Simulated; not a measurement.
Sr (fcc (Cu type), Fm-3m) is relaxed with the unnamed program at the r²SCAN+D4 level (PAW). What lattice parameters of the conventional cell result?

a = 6.080 Å.

Measured, for comparison: a (Å) 6.045 [static lattice; 0 K; as given in Gábor I. Csonka, John P. Perdew, Adrienn Ruzsinszky et al., Physical Review B (2009), arXiv:0903.4037] against 6.080. The calculation is for a static lattice.

The cell was relaxed with r²SCAN+D4 under the symmetry of its start. The pairwise dispersion correction was not fitted to metals.

Potentials: the later of the program's two PAW sets.
